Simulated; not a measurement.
System: cubic ReO3. Method: PBE+SOC (plane waves, PAW).

Settings: plane-wave cutoff 520 eV, 14×14×14 k mesh, Fermi–Dirac smearing 0.05 eV, PAW data made under PBE.

Computed at the level's own relaxed cell.

**Question.** What does this level give for the equilibrium volume per atom, bulk modulus, lattice constant a and pressure derivative B′ of the bulk modulus?

**Answer.** 
- equilibrium volume per atom = 13.45 Å³/atom
- bulk modulus = 240 GPa
- lattice constant a = 3.775 Å
- pressure derivative B′ of the bulk modulus = 4.6

The run finds no gap.

Measured, for comparison: equilibrium volume per atom 13.18 Å³/atom, lattice constant a 3.750 Å (12 K, zero-point motion not removed; as tabulated in Božin et al. (2012), arXiv:1206.7116). Computed (rounded) less measured: equilibrium volume per atom +2.0 %, lattice constant a +0.7 %.
